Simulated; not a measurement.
In plane-wave PAW LDA, AlNi in the CsCl type structure (Pm-3m) relaxes to a = 2.832 Å. Its formation energy from the elements is -0.71 eV/atom, with no fitted shifts.

Electronic character: metallic (no gap).

The bulk modulus is 186 GPa. The relaxed-ion elastic constants in GPa are C11 = 241, C12 = 158, C44 = 133. The elastic constants imply a Debye temperature near 541 K. The highest mode at Γ lies at 307 cm⁻¹.

Measured, for comparison: a (Å) 2.882 [static lattice; 0 K; as given in H. Levämäki, M. P. J. Punkkinen, K. Kokko et al., Physical Review B (2014), arXiv:1402.3671] against 2.832; B₀ (GPa) 156 [room temperature; as given in arXiv:1910.09660] against 186; ΔH_f (eV/atom) -0.64 [room temperature; 298 K; as given in Amanda Wang, Ryan Kingsbury, Matthew McDermott et al., Scientific Reports (2021), doi:10.1038/s41598-021-94550-5] against -0.71. The calculation is for a static lattice.

Symmetry was held in the LDA relaxation; of distortions, only those at the zone centre were tested. The run is not spin-polarised. As this level gives no gap, shear constants depend on the k-mesh and smearing (Fermi–Dirac, 0.1 eV here). As this level gives no gap, phonon frequencies hold no LO–TO term and depend on the k-mesh and smearing (Fermi–Dirac, 0.1 eV here). The references are the lowest solids computed at this level, not always the standard phases.

Potentials: the earlier of the program's two PAW sets. The files were generated under PBE; for other functionals the program regenerates the frozen cores, and for LDA and PBEsol the local potential too.
